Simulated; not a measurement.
According to PBE in a plane-wave PAW code, ZrB$_{2}$ in the hexagonal phase (P6/mmm; Zr on 1a, B on 2d) relaxes to a = 3.171 Å, c = 3.542 Å. Its formation energy from the elements is -1.02 eV/atom, with no fitted shifts.

Electronic character: metallic (no gap). Gap from PBE with spin–orbit coupling: none (metallic).

The bulk modulus is 238 GPa. The relaxed-ion elastic constants in GPa are C11 = 563, C12 = 55.3, C13 = 120, C33 = 432, C44 = 251. The elastic constants imply a Debye temperature near 927 K. The phonon dispersion is stable (no imaginary branch). The highest mode at Γ lies at 766 cm^-1. Bader charges are Zr +1.56, B -0.78 e.

Measured, for comparison: a (Å) 3.170 [room temperature; as given in Yanhui Zhang, Alessandro Lunghi, Stefano Sanvito, Acta Materialia (2020), arXiv:1911.03307] against 3.171; c (Å) 3.532 [room temperature; as given in Yanhui Zhang, Alessandro Lunghi, Stefano Sanvito, Acta Materialia (2020), arXiv:1911.03307] against 3.542; C11 (GPa) 568 [room temperature; as given in Yanhui Zhang, Alessandro Lunghi, Stefano Sanvito, Acta Materialia (2020), arXiv:1911.03307] against 563. The calculation is for a static lattice.

Symmetry was held in the PBE relaxation. The run is not spin-polarised. As this level gives no gap, shear constants depend on the k-mesh and smearing (Fermi–Dirac, 0.1 eV here). As this level gives no gap, phonon frequencies hold no LO–TO term and depend on the k-mesh and smearing (Fermi–Dirac, 0.1 eV here). The references are the lowest solids computed at this level, not always the standard phases. Scalar-relativistic: spin–orbit coupling is off unless named, which matters more the heavier the elements.

Potentials: the later of the program's two PAW sets.
